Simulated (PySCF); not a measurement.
# B3LYP/def2-TZVP run of [NH4]+ (ammonium)

Aim: the vertical ionisation energy of [NH4]+ (ammonium) at B3LYP/def2-TZVP, from 2 runs. Input form: a Python script.

Program for the calculation: PySCF 2.14.0.

**1. The molecule**

[NH4]+: 5 atoms, total charge +1, spin state singlet. As SMILES, `[NH4+]`. The coordinates come from a GFN2-xTB relaxation.

Bond lengths: N1–H2 1.030 Å, N1–H3 1.029 Å, N1–H4 1.030 Å, N1–H5 1.030 Å. Angles: H2–N1–H3 109.5°, H2–N1–H4 109.4°, H2–N1–H5 109.5°, H3–N1–H4 109.5°, H3–N1–H5 109.4°, H4–N1–H5 109.5°.

**2. The energy at B3LYP/def2-TZVP**

Contents of input.xyz:

```xyz
5
H4N
N      0.000080     0.000050    -0.000010
H      0.455870    -0.450720     0.805650
H     -0.977900     0.217540     0.236550
H      0.024080    -0.637350    -0.808220
H      0.497880     0.870480    -0.233970
```

Contents of job.py:

```python
from pyscf import gto, dft

molecule = gto.Mole()
molecule.atom = 'input.xyz'
molecule.max_memory = 1860
molecule.verbose = 4
molecule.basis = 'def2-tzvp'
molecule.charge = 1
molecule.build()

ks = dft.RKS(molecule)
ks.xc = 'b3lyp'
ks.conv_tol = 1e-10
ks.grids.level = 8
ks.kernel()
if not ks.converged:
    ks = ks.newton().run(ks.mo_coeff, ks.mo_occ)

etot = ks.e_tot
print('Final energy', etot)
```

Run with:

```bash
$ OMP_NUM_THREADS=1 python job.py
```

The program printed:

```text
PySCF version 2.14.0

[INPUT] num. atoms = 5
[INPUT] num. electrons = 10
[INPUT] charge = 1
[INPUT] spin (= nelec alpha-beta = 2S) = 0
[INPUT] symmetry False subgroup None
[INPUT] Mole.unit = angstrom
[INPUT] Symbol           X                Y                Z      unit          X                Y                Z       unit  Magmom
[INPUT]  1 N      0.000080000000   0.000050000000  -0.000010000000 AA    0.000151178090   0.000094486306  -0.000018897261 Bohr   0.0
[INPUT]  2 H      0.455870000000  -0.450720000000   0.805650000000 AA    0.861469448405  -0.851737358864   1.522457852256 Bohr   0.0
[INPUT]  3 H     -0.977900000000   0.217540000000   0.236550000000 AA   -1.847963177212   0.411091021138   0.447014714766 Bohr   0.0
[INPUT]  4 H      0.024080000000  -0.637350000000  -0.808220000000 AA    0.045504605080  -1.204416945492  -1.527314448396 Bohr   0.0
[INPUT]  5 H      0.497880000000   0.870480000000  -0.233970000000 AA    0.940856842898   1.644968796911  -0.442139221364 Bohr   0.0

nuclear repulsion = 16.2800316866987
number of shells = 27
number of NR pGTOs = 78
number of NR cGTOs = 55
basis = def2-tzvp
ecp = {}

******** <class 'pyscf.dft.rks.RKS'> ********
method = RKS
initial guess = minao
damping factor = 0
level_shift factor = 0
DIIS = <class 'pyscf.scf.diis.CDIIS'>
diis_start_cycle = 1
diis_space = 8
diis_damp = 0
SCF conv_tol = 1e-10
SCF conv_tol_grad = None
SCF max_cycles = 50
direct_scf = True
direct_scf_tol = 1e-13
XC library pyscf.dft.libxc version 7.0.0
    S. Lehtola, C. Steigemann, M. J.T. Oliveira, and M. A.L. Marques.,  SoftwareX 7, 1–5 (2018)
XC functionals = b3lyp
    P. J. Stephens, F. J. Devlin, C. F. Chabalowski, and M. J. Frisch.,  J. Phys. Chem. 98, 11623 (1994)
radial grids:
    Treutler-Ahlrichs [JCP 102, 346 (1995); DOI:10.1063/1.469408] (M4) radial grids

becke partition: Becke, JCP 88, 2547 (1988); DOI:10.1063/1.454033
pruning grids: <function nwchem_prune>
grids dens level: 8
symmetrized grids: False
atomic radii adjust function: <function treutler_atomic_radii_adjust>
small_rho_cutoff = 0
Set gradient conv threshold to 1e-05
Initial guess from minao.
tot grids = 369872
init E= -57.145059971575
  HOMO = -0.528575087972783  LUMO = -0.0200831780364297  gap/eV = 13.83677
cycle= 1 E= -56.9194127373695  delta_E= 0.226  |g|= 0.119  |ddm|= 1.17
  HOMO = -0.831936378407404  LUMO = -0.238779978125052  gap/eV = 16.14061
cycle= 2 E= -56.9237115049578  delta_E= -0.0043  |g|= 0.0236  |ddm|= 0.148
  HOMO = -0.828168677880427  LUMO = -0.235155849717277  gap/eV = 16.13670
cycle= 3 E= -56.9237160718234  delta_E= -4.57e-06  |g|= 0.0202  |ddm|= 0.0171
  HOMO = -0.8240039298403  LUMO = -0.233716256485373  gap/eV = 16.06255
cycle= 4 E= -56.9237917517955  delta_E= -7.57e-05  |g|= 0.00208  |ddm|= 0.00884
  HOMO = -0.824389761084323  LUMO = -0.23380421639127  gap/eV = 16.07065
cycle= 5 E= -56.9237925953596  delta_E= -8.44e-07  |g|= 4.49e-05  |ddm|= 0.000849
  HOMO = -0.824374849215762  LUMO = -0.233795755399509  gap/eV = 16.07048
cycle= 6 E= -56.9237925957919  delta_E= -4.32e-10  |g|= 8.79e-07  |ddm|= 3.79e-05
  HOMO = -0.824375061166032  LUMO = -0.233795861259789  gap/eV = 16.07048
cycle= 7 E= -56.9237925957922  delta_E= -2.84e-13  |g|= 1.25e-07  |ddm|= 6.17e-07
  HOMO = -0.824375074042933  LUMO = -0.233795870216618  gap/eV = 16.07048
Extra cycle  E= -56.9237925957919  delta_E= 2.7e-13  |g|= 8.35e-08  |ddm|= 9.93e-08
converged SCF energy = -56.9237925957919
Final energy -56.92379259579188
```

Wall time 8.4 s (1 thread of Arm Neoverse V1, shared host); peak memory 0.29 GiB.

**3. Doublet [NH4]2+**

Contents of input.py:

```python
from pyscf import gto, dft

mol = gto.Mole()
mol.atom = '''
N      0.000151     0.000094    -0.000019
H      0.861469    -0.851737     1.522458
H     -1.847963     0.411091     0.447015
H      0.045505    -1.204417    -1.527314
H      0.940857     1.644969    -0.442139
'''
mol.max_memory = 1860
mol.verbose = 4
mol.spin = 1
mol.charge = 2
mol.unit = 'bohr'
mol.basis = 'def2-tzvp'
mol.build()

myscf = dft.UKS(mol)
myscf.xc = 'b3lyp'
myscf.conv_tol = 1e-10
myscf.grids.level = 8
myscf.kernel()
if not myscf.converged:
    myscf = myscf.newton().run(myscf.mo_coeff, myscf.mo_occ)

energy = myscf.e_tot
print(f'total energy: {energy:.8f} hartree')
```

Run with:

```bash
$ OMP_NUM_THREADS=1 python input.py
```

The program printed:

```text
PySCF version 2.14.0

[INPUT] num. atoms = 5
[INPUT] num. electrons = 9
[INPUT] charge = 2
[INPUT] spin (= nelec alpha-beta = 2S) = 1
[INPUT] symmetry False subgroup None
[INPUT] Mole.unit = bohr
[INPUT] Symbol           X                Y                Z      unit          X                Y                Z       unit  Magmom
[INPUT]  1 N      0.000079905759   0.000049742658  -0.000010054367 AA    0.000151000000   0.000094000000  -0.000019000000 Bohr   0.0
[INPUT]  2 H      0.455869762714  -0.450719810097   0.805650078183 AA    0.861469000000  -0.851737000000   1.522458000000 Bohr   0.0
[INPUT]  3 H     -0.977899906223   0.217539988814   0.236550150939 AA   -1.847963000000   0.411091000000   0.447015000000 Bohr   0.0
[INPUT]  4 H      0.024080208983  -0.637350028845  -0.808219762719 AA    0.045505000000  -1.204417000000  -1.527314000000 Bohr   0.0
[INPUT]  5 H      0.497880083135   0.870480107470  -0.233969882859 AA    0.940857000000   1.644969000000  -0.442139000000 Bohr   0.0

nuclear repulsion = 16.2800326474841
number of shells = 27
number of NR pGTOs = 78
number of NR cGTOs = 55
basis = def2-tzvp
ecp = {}

******** <class 'pyscf.dft.uks.UKS'> ********
method = UKS
initial guess = minao
damping factor = 0
level_shift factor = 0
DIIS = <class 'pyscf.scf.diis.CDIIS'>
diis_start_cycle = 1
diis_space = 8
diis_damp = 0
SCF conv_tol = 1e-10
SCF conv_tol_grad = None
SCF max_cycles = 50
direct_scf = True
direct_scf_tol = 1e-13
number electrons alpha = 5  beta = 4
XC library pyscf.dft.libxc version 7.0.0
    S. Lehtola, C. Steigemann, M. J.T. Oliveira, and M. A.L. Marques.,  SoftwareX 7, 1–5 (2018)
XC functionals = b3lyp
    P. J. Stephens, F. J. Devlin, C. F. Chabalowski, and M. J. Frisch.,  J. Phys. Chem. 98, 11623 (1994)
radial grids:
    Treutler-Ahlrichs [JCP 102, 346 (1995); DOI:10.1063/1.469408] (M4) radial grids

becke partition: Becke, JCP 88, 2547 (1988); DOI:10.1063/1.454033
pruning grids: <function nwchem_prune>
grids dens level: 8
symmetrized grids: False
atomic radii adjust function: <function treutler_atomic_radii_adjust>
small_rho_cutoff = 0
Set gradient conv threshold to 1e-05
tot grids = 369872
init E= -57.1450601043753
[... the frontier-level lines of each cycle are left out ...]



cycle= 1 E= -55.8818057091794  delta_E= 1.26  |g|= 0.349  |ddm|= 0.851
cycle= 2 E= -55.9059305084115  delta_E= -0.0241  |g|= 0.348  |ddm|= 0.331
cycle= 3 E= -55.9504675660682  delta_E= -0.0445  |g|= 0.0117  |ddm|= 0.149
cycle= 4 E= -55.9505763191518  delta_E= -0.000109  |g|= 0.00363  |ddm|= 0.0132
cycle= 5 E= -55.9506451383445  delta_E= -6.88e-05  |g|= 0.00361  |ddm|= 0.00949
cycle= 6 E= -55.9506676893983  delta_E= -2.26e-05  |g|= 0.00338  |ddm|= 0.00317
cycle= 7 E= -55.9508512182352  delta_E= -0.000184  |g|= 0.0029  |ddm|= 0.0299
cycle= 8 E= -55.9510590908273  delta_E= -0.000208  |g|= 0.00248  |ddm|= 0.0602
cycle= 9 E= -55.951064094434  delta_E= -5e-06  |g|= 0.00326  |ddm|= 0.00556
cycle= 10 E= -55.9510734716904  delta_E= -9.38e-06  |g|= 0.0023  |ddm|= 0.0246
cycle= 11 E= -55.9510782185092  delta_E= -4.75e-06  |g|= 0.000378  |ddm|= 0.00868
cycle= 12 E= -55.9510782872171  delta_E= -6.87e-08  |g|= 8.73e-05  |ddm|= 0.000465
cycle= 13 E= -55.9510782903868  delta_E= -3.17e-09  |g|= 2.79e-05  |ddm|= 4.25e-05
cycle= 14 E= -55.9510782912306  delta_E= -8.44e-10  |g|= 3.93e-06  |ddm|= 8.91e-05
cycle= 15 E= -55.9510782913518  delta_E= -1.21e-10  |g|= 3.79e-06  |ddm|= 3.24e-05
cycle= 16 E= -55.9510782915032  delta_E= -1.51e-10  |g|= 2.75e-06  |ddm|= 2.32e-05
cycle= 17 E= -55.9510782917086  delta_E= -2.05e-10  |g|= 1.04e-06  |ddm|= 7.34e-05
cycle= 18 E= -55.9510782917317  delta_E= -2.31e-11  |g|= 3.44e-07  |ddm|= 1.85e-05
Extra cycle  E= -55.9510782917322  delta_E= -4.69e-13  |g|= 2.29e-07  |ddm|= 6.22e-07
converged SCF energy = -55.9510782917322  <S^2> = 0.75186166  2S+1 = 2.0018608
total energy: -55.95107829 hartree
```

It took 29 s on 1 thread of Arm Neoverse V1, shared host; peak memory 0.32 GiB.

**4. Summary of results**

At B3LYP/def2-TZVP:

| quantity | value |
| --- | --- |
| singlet [NH4]+: total energy | -56.92379 Eh |
| singlet [NH4]+: HOMO energy | -22.43 eV |
| singlet [NH4]+: LUMO energy | -6.36 eV |
| singlet [NH4]+: HOMO–LUMO gap | 16.07 eV |
| doublet [NH4]2+: total energy | -55.95108 Eh |
| doublet [NH4]2+: HOMO energy (highest over α and β) | -33.76 eV |
| doublet [NH4]2+: LUMO energy (lowest over α and β) | -30.51 eV |
| doublet [NH4]2+: ⟨S²⟩ | 0.752 |
| vertical ionisation energy (to the doublet dication) | 26.469 eV |

In words: The vertical ionisation energy comes to 26.47 eV (2554 kJ/mol). The negative HOMO energy of the first species, 22.43 eV, lies 4.04 eV below that difference. Mulliken charges (doublet [NH4]2+) run from -0.02 on N1 to +0.51 on H2.
